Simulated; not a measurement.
Bulk modulus and its pressure derivative give the pressure that a small compression needs; a soft, simple solid makes a sensitive pressure gauge, a stiff one a good anvil or seat.

bcc W serves as the reference. Hydrostatic compression by 5 % of the volume (V₀/V = 1.0526), no change of phase.

Computed with a plane-wave PAW program, with an older set of its potentials. B₀, B₀′: PBE, Birch–Murnaghan fit of energy against volume; volume per atom: PBE, relaxed cell.

Runs started from generated or typed cells of the structure named: bcc W; fcc Rh; fcc Pb; fcc Al. Spin–orbit coupling is left out unless named.

Model: linear estimate = B₀ × compression; P = (B₀/B₀′)[(V₀/V)^B₀′ − 1]; modulus under load = B₀ + B₀′P; relative pressure = P/P_ref.

| crystal | B₀ (GPa) | B₀′ | V (Å³/atom) | measured B₀ (GPa) | linear estimate (GPa) | Murnaghan pressure (GPa) | modulus there (GPa) | pressure (relative) |
|---|---|---|---|---|---|---|---|---|
| bcc W, reference | 304 | 4.3 | 16.14 | – | 15 | 17.44 | 379 | 1.00 |
| fcc Rh | 257 | 5.2 | 14.05 | 271 | 13 | 15.10 | 336 | 0.87 |
| fcc Pb | 39.6 | 4.7 | 32.03 | 47 | 2.0 | 2.295 | 50.4 | 0.086 |
| fcc Al | 77.8 | 4.7 | 16.48 | 80.8 | 3.9 | 4.510 | 99.0 | 0.26 |

Task: Check the column «pressure (relative)» against the rules: one row is wrong. Find and correct it.

Result: The row of fcc Pb shows 0.086. From its own inputs, relative pressure: 2.295/17.44 = 0.132. The other rows agree with the rules.

With the correction: By relative pressure (highest first): bcc W (1.00 ± 0.10) ≈ fcc Rh (0.87 ± 0.087), fcc Al (0.26 ± 0.026), fcc Pb (0.132 ± 0.013). The ± follows from allowances picked for this note (B₀ 10 %, B₀′ 0.4), carried to first order and added in quadrature, each row's own inputs moving alone; ≈ joins neighbours closer than their two ± added in quadrature. At the edge of that rule, so that a last digit could turn the call: bcc W and fcc Rh.

B₀, computed minus measured: fcc Rh −5 %, fcc Pb −16 %, fcc Al −4 %.

B₀′ is the least certain number of such a fit, often by half a unit. Where several phases of a formula are at hand, those over 0.1 eV/atom above the lowest were not drawn (by r²SCAN where it compared them, else by the largest value; a layered or molecular lowest phase counts only with a dispersion term); other phases could lie lower still. Each row is the phase named, which need not be the stable one under ambient conditions. Rows were sampled with a lean to familiar crystals, related or not, whatever their agreement with measurement; tables with many equal figures were not kept. Limits of the draw: no layered crystals, B₀′ of 2 to 8; no unfamiliar magnets, and cubic perovskites only if shown or known to be stable. As a rule kept out of such tables: 4f compounds, open-shell compounds run without a Hubbard term, cells found unstable in the tests at hand, cells close to a higher symmetry, and runs set to a pressure or over 12 % in volume from the crystal's fullest run. A dash marks a value that is not given here.

A measured value of the kinds listed is shown where the reference table holds a checked lead value of that kind for the structure, not marked there as doubtful, approximate or recalled, whatever its agreement with ours; values from the Materials Project, the COD, web pages and sources after 2024 are not used, and direct gaps only where our runs find the gap direct. Measured values: fcc Rh B₀ (static lattice; corrected for temperature and zero-point phonon effects), fcc Pb B₀ (static lattice; corrected for temperature and zero-point phonon effects), fcc Al B₀ (static lattice; corrected for temperature and zero-point phonon effects), as given in Levämäki et al. 2014, arXiv:1402.3671.
